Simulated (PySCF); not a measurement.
2-methoxyethanol: calculation and literature

Mapped SMILES: `[CH3:1][O:2][CH2:3][CH2:4][OH:5]` (H(Xn): hydrogen on atom n).

Measured values that the calculation should reproduce: δ ¹⁷O O5 -5.4; O2 -22.4 ppm (measured; liquid, neat, 295 K; 17O NMR survey of organic solvents and oxofluorinated compounds, PMC5915748).

No solvent, fast rotation and ring inversion assumed for equivalent nuclei, single conformer, non-relativistic. σ from GIAO-PBE0/pcSseg-1; coordinates at the GFN2-xTB level; PySCF.

Question: Set the calculated values beside the experiment.

Answer: 
Reference values: measured (liquid, neat, 295 K; 17O NMR survey of organic solvents and oxofluorinated compounds, PMC5915748).
| atoms | quantity | reference | computed | computed, scaled |
| --- | --- | --- | --- | --- |
| O5 | δ ¹⁷O vs D2O (external) | -5.4 | – | -13.7 |
| O2 | δ ¹⁷O vs D2O (external) | -22.4 | – | -22.5 |

Computed shifts are σ(ref) − σ with the named reference compound (TMS for H and C) calculated as an isolated molecule at the same level. The measured values may be among those fitted. Shieldings were converted by a linear fit to measured shifts: ¹⁷O: δ = 266.70 − 0.911σ (rms 10.7 ppm, 155 shifts, 12.2 ppm with the 3 outliers that the fit left out vs liquid water, solution or neat liquid). A few per cent of atoms miss by over 2 rms, more outside the fitted compound classes.

Cost: the PBE0/pcSseg-1 NMR shielding run behind this (13 atoms in its input) took 7.8 s of wall time on one thread (processor not recorded).
